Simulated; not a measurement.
**Si2O+ (doublet): wave-function methods side by side, def2-QZVPP**

Aim: climb from Hartree-Fock through coupled cluster for Si2O+ (doublet) at one geometry and basis, and see what each rung misses.

Computed with an electronic-structure code, Gaussian basis. Level: def2-QZVPP, core rule «outside noble gas», up to 11 orbitals frozen.

Plan: UHF; ROHF; CCSD(T) on UHF.

2 further runs of the same task are left out: 2 set aside as unsound or not needed.

### Step 1. What is computed

The geometry is a PBE0/def2-TZVP stationary point (not a proven minimum) of the parent state, kept for this charge and spin.

3 atoms, charge 1, spin multiplicity 2.

Atoms are counted from 1 here; the program's logs count them from 0.

Bond lengths: Si1–O2 1.638 Å, O2–Si3 1.638 Å. Angles: Si1–O2–Si3 180.0°.

In the tables R marks a restricted open-shell determinant and U an unrestricted one; energies count from the table's Hartree-Fock row.

### Step 2. UHF

in.yaml

```yaml
crystal:
  periodic: [false, false, false]
  atoms:
    - {symbol: Si, position_ang: [0.000000, 0.000000, 1.638100]}
    - {symbol: O, position_ang: [0.000000, 0.000000, 0.000000]}
    - {symbol: Si, position_ang: [0.000000, 0.000000, -1.638100]}
basis:
  gaussian: {orbitals: "def2-QZVPP.json"}
total_charge: 1
magnetization: {spin_polarized: true, initial_magnetization: 1}
hamiltonian: {xc: hf}
output: {orbitals: {seedname: orbitals}}
```

Started as:

```
> dft run in.yaml --threads 1 --pin off --events-out ev --progress --plain --max-ram 2393MiB
```

Log:

```text
Functional definition: HF
  name "HF"
  cite "Fock, Z. Phys. 61, 126 (1930) doi:10.1007/BF01340294"
  parent pbe
  exchange = exact_x
  correlation = 0
1053 factors; their error is unknown
mean field evaluation 1: about -17746.2093 eV, gradient 5.4e1 eV
mean field evaluation 2: about -17746.7339 eV, gradient 5.2e1 eV
mean field evaluation 4: about -17756.3159 eV, gradient 1.0e0 eV
mean field evaluation 8: about -17756.3414 eV, gradient 1.2e-1 eV
mean field evaluation 16: about -17756.4132 eV, gradient 4.8e-1 eV
mean field evaluation 32: about -17756.4041 eV, gradient 2.2e-5 eV
mean field evaluation 64: about -17755.3484 eV, gradient 1.7e0 eV
mean field evaluation 96: about -17756.3990 eV, gradient 3.7e-1 eV
mean field evaluation 128: about -17754.5416 eV, gradient 1.0e1 eV
mean field evaluation 160: about -17748.7404 eV, gradient 2.2e0 eV
mean field -17756.41875845 eV, -652.5363536402 hartree, gradient 1.8e-5 eV, S^2 0.787119; 3 other end points of the search recorded, 0 dependent functions left out
reference -17756.41875845 eV, -652.5363536402 hartree; 18, 17 occupied and 179, 180 virtual orbitals, 1053 factors
Total energy: -17756.41875845 eV, -652.5363536402 hartree
```

It took 44 s on 1 thread of Arm Neoverse V1, shared host; peak memory 0.54 GiB.

From the report: ⟨S²⟩ of the determinant 0.787 (pure doublet: 0.75).

### Step 3. ROHF

Changes to in.yaml since step 2:

```diff
@@ -9,3 +9,3 @@
 total_charge: 1
-magnetization: {spin_polarized: true, initial_magnetization: 1}
+magnetization: {spin_polarized: false, initial_magnetization: 1}
 hamiltonian: {xc: hf}
```

Launched as before.

Log:

```text
Functional definition: HF
  name "HF"
  cite "Fock, Z. Phys. 61, 126 (1930) doi:10.1007/BF01340294"
  parent pbe
  exchange = exact_x
  correlation = 0
1053 factors; their error is unknown
mean field evaluation 1: about -17746.2165 eV, gradient 7.5e1 eV
mean field evaluation 2: about -17746.5843 eV, gradient 7.3e1 eV
mean field evaluation 4: about -17756.1553 eV, gradient 8.7e-1 eV
mean field evaluation 8: about -17756.2227 eV, gradient 2.5e-1 eV
mean field evaluation 16: about -17756.2621 eV, gradient 2.3e-1 eV
mean field evaluation 32: about -17756.2227 eV, gradient 1.6e-5 eV
mean field evaluation 64: about -17756.2423 eV, gradient 1.3e0 eV
mean field -17756.26353159 eV, -652.5306491581 hartree, gradient 9.8e-6 eV, S^2 0.750000; 3 other end points of the search recorded, 0 dependent functions left out
reference -17756.26353159 eV, -652.5306491581 hartree; 18, 17 occupied and 179, 180 virtual orbitals, 1053 factors
Total energy: -17756.26353159 eV, -652.5306491581 hartree
```

Run time: 25 s. Hardware: 1 thread of Arm Neoverse V1, shared host; peak memory 0.54 GiB.

### Step 4. CCSD(T) on UHF

Changes to in.yaml since step 3:

```diff
@@ -9,4 +9,3 @@
 total_charge: 1
-magnetization: {spin_polarized: false, initial_magnetization: 1}
-hamiltonian: {xc: hf}
-output: {orbitals: {seedname: orbitals}}
+magnetization: {spin_polarized: true, initial_magnetization: 1}
+correlation: {method: ccsd_t, electrons: outside_noble_gas}
```

Started as:

```
> dft run in.yaml --threads 4 --pin off --events-out ev --progress --plain --max-ram 9574MiB
```

Log (excerpt; [...] marks lines left out):

```text
Functional definition: HF
  name "HF"
  cite "Fock, Z. Phys. 61, 126 (1930) doi:10.1007/BF01340294"
  parent pbe
[...]
1190 factors; integrals over basis functions are off by at most 5.5e-4 eV
[...]
mean field -17756.41916011 eV, -652.5363684009 hartree, gradient 7.2e-6 eV, S^2 0.787119; 16 other end points of the search recorded, 0 dependent functions left out
determinant -17756.41916011 eV, -652.5363684009 hartree, with singles and doubles -17768.21264578 eV, -652.9697710054 hartree
determinant -17756.40454491 eV, -652.5358313020 hartree, with singles and doubles -17768.24840174 eV, -652.9710850126 hartree
determinant -17755.19920783 eV, -652.4915359814 hartree, with singles and doubles -17766.81758157 eV, -652.9185033413 hartree
determinant -17753.16734353 eV, -652.4168663459 hartree, with singles and doubles -17764.94707337 eV, -652.8497634328 hartree
determinant -17756.41916011 eV, -652.5363684009 hartree, with singles and doubles -17767.99722296 eV, -652.9618543626 hartree
determinant -17756.40454491 eV, -652.5358313020 hartree, with singles and doubles -17768.02396397 eV, -652.9628370765 hartree
determinant -17756.41916011 eV, -652.5363684009 hartree, with singles and doubles -17768.01042876 eV, -652.9623396671 hartree
determinant -17756.40454491 eV, -652.5358313020 hartree, with singles and doubles -17768.02404928 eV, -652.9628402117 hartree
11 core orbitals not correlated: weight in the atoms' cores, before any rotation towards them, 1.000 or more for the frozen orbitals, at most 0.000 for the correlated occupied ones
reference -17756.40454491 eV, -652.5358313020 hartree; 7, 6 occupied and 179, 180 virtual orbitals, 1190 factors
second order -11.13720316 eV of doubles, -0.00000000 eV of singles
cycle   1  -11.06440818 eV  change   -2.9e-1 eV  update   9.8e-2
[...]
cycle  10  -11.61949634 eV  change    1.2e-5 eV  update   1.2e-5
perturbative correction -0.59230087 eV, -0.0217666555 hartree
WARN: these amplitudes may be one of several solutions (largest doubles amplitude 0.06, level shift 1.29 eV)
Total energy: -17768.61634212 eV, -652.9846065721 hartree
```

Run time: 3.1 min. Hardware: 4 threads of Arm Neoverse V1, shared host; peak memory 5.2 GiB.

From the report: ⟨S²⟩ of the determinant 0.802 (pure doublet: 0.75); correlation -12.2118 eV; T1 0.021; largest double amplitude 0.06. The report flags that the cluster equations may have other roots.

### Step 5. All levels against the top one

No level here is safe as a reference; UCCSD(T) serves as a yardstick only. 

```csv
method,energy from the lowest ROHF (kcal/mol),from UCCSD(T) (kcal/mol),time
ROHF,0.00,+284.86,
UHF,-3.58,+281.28,44 s
UMP2,-260.08,+24.78,
UCCSD,-271.20,+13.66,
UCCSD(T),-284.86,0,3.1 min
```

The program flags UCCSD(T) as in doubt (see the logs), so the zero of the table is itself unsure.

### Step 6. Outcome

| quantity | value |
| --- | --- |
| UCCSD(T) from the ROHF energy | -12.3528 eV |
| UMP2 from UCCSD(T) | +24.78 kcal/mol |

**Reading.** Coupled cluster took another determinant than the lowest Hartree-Fock one. Warnings: coupled cluster took another determinant than the lowest.
